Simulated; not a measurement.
According to DFT-PBE with PAW potentials, KBr in the rock salt structure (Fm-3m) relaxes to a = 6.706 Å. K has 6 nearest neighbours from 3.35 Å (octahedral); Br has 6 nearest neighbours from 3.35 Å (octahedral). Its formation energy from the elements is -1.77 eV/atom, with no fitted shifts.

The Kohn–Sham gap is 4.31 eV (direct). The valence maximum lies at Γ and the conduction minimum at Γ. HSE06 on the same cell gives 5.47 eV. Gap from PBE with spin–orbit coupling: 4.15 eV. The electron mass is 0.39 mₑ (isotropic).

The bulk modulus is 13.5 GPa. The relaxed-ion elastic constants in GPa are C11 = 30.3, C12 = 5.1, C44 = 5.2. The elastic constants imply a Debye temperature near 167 K. Perturbation theory gives ε∞ = 2.50. Letting the ions move raises it to ε0 = 5.69. Born charges are K +1.14, Br -1.14 e. The phonon dispersion is stable (no imaginary branch). Without the LO–TO term the highest mode at Γ lies at 100 cm⁻¹. Bader charges are K +0.83, Br -0.83 e.

Measured, for comparison: gap (eV) 7.40 [temperature not stated; as given in arXiv:cond-mat/9809176] against 4.31 (4.15 with spin–orbit coupling); HSE06 5.47; a (Å) 6.541 [0 K or low temperature; as given in Klaus Doll, Hermann Stoll, Physical review. B, Condensed matter (1998), arXiv:cond-mat/9801031] against 6.706; B₀ (GPa) 17.9 [0 K or low temperature; 0 K; as given in Klaus Doll, Hermann Stoll, Physical review. B, Condensed matter (1998), arXiv:cond-mat/9801031] against 13.5. The calculation is for a static lattice.

Symmetry was held in the PBE relaxation. The references are the lowest solids computed at this level, not always the standard phases. Spin–orbit coupling is left out wherever it is not named.

Potentials: the later of the program's two PAW sets.
